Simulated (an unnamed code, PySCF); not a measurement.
For 3C-SiC, Hartree–Fock (unnamed code hard PAW) gives:

- lattice parameter a = 4.361 Å
- bulk modulus = 246 GPa

Question: What does MP2 (PySCF, GTH pseudopotentials with an all-electron correction, Gaussian basis) give for the same quantities?

Answer: 
- lattice constant a: 4.347 Å, uncertain by about 0.02 Å (0.3 % smaller, a shift within that uncertainty)
- bulk modulus: 233 GPa, uncertain by about 7 GPa (falls by 5.3 %)

For comparison: lattice constant a 4.346 Å (measured, static lattice: zero-point anharmonic expansion removed, our sources range from 4.341 to 4.348; as tabulated in Mejia-Rodriguez and Trickey (2018), arXiv:1807.09216); bulk modulus 229 GPa (measured, 0 K value with the zero-point phonon effect removed; as tabulated in Mejia-Rodriguez and Trickey (2018), arXiv:1807.09216).

Changes are worked out from the printed values.

Unless a cell is named, each level is at its own relaxed cell (Hartree–Fock 10.36, MP2 10.27 Å³/atom).
